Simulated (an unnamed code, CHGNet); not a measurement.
## 1T (CdI2-type) ZrS₂, lattice parameter a

Reference value: 3.662 Å (measured, temperature not stated, not corrected to a static lattice; as tabulated in Björkman (2014), arXiv:1406.2436).

| level (code) | value (Å) |
|---|---|
| CHGNet-r²SCAN | 3.715 |
| LDA (unnamed code) | 3.595 |
| PBE (unnamed code) | [?] |
| r²SCAN+rVV10 (unnamed code) | 3.674 |
| HSE06-D3(BJ) (unnamed code) | 3.622 |

**Question.** Some entries are withheld; supply them.

**Answer.** 
- PBE (unnamed code), value (Å): 3.685

Differences against the reference: CHGNet-r²SCAN +1.45 %, LDA -1.83 %, PBE +0.63 %, r²SCAN+rVV10 +0.33 %, HSE06-D3(BJ) -1.09 %.

The reference's temperature isn't stated, so close values are not ranked against it. Off by more than 1.25 %, or 1.75 % on the side where a correction would as a rule narrow the miss (bounds picked here): LDA (-1.83 %), CHGNet-r²SCAN (+1.45 %).

The measured value isn't corrected to a static lattice, so vibrations enter the comparison.  LDA: LDA has no dispersion term either, though it tends to give short spacings of layers, chains or molecules. PBE: for a layered or molecular solid the relaxed cell lies over 5 % above the published volume, where the minimum can be shallow. PBE: the cell comes from a level without a dispersion term, which matters for the spacing of layers, chains or molecules. Cutoffs and k meshes differ between the levels. The unnamed code's density-functional and Hartree–Fock values are scalar-relativistic unless marked +SOC, with PAW data made under PBE.

Machine-learned potentials (CHGNet-r²SCAN) are trained on DFT data: a solid inside that data is no test of them.

Differences are worked out from the printed values.
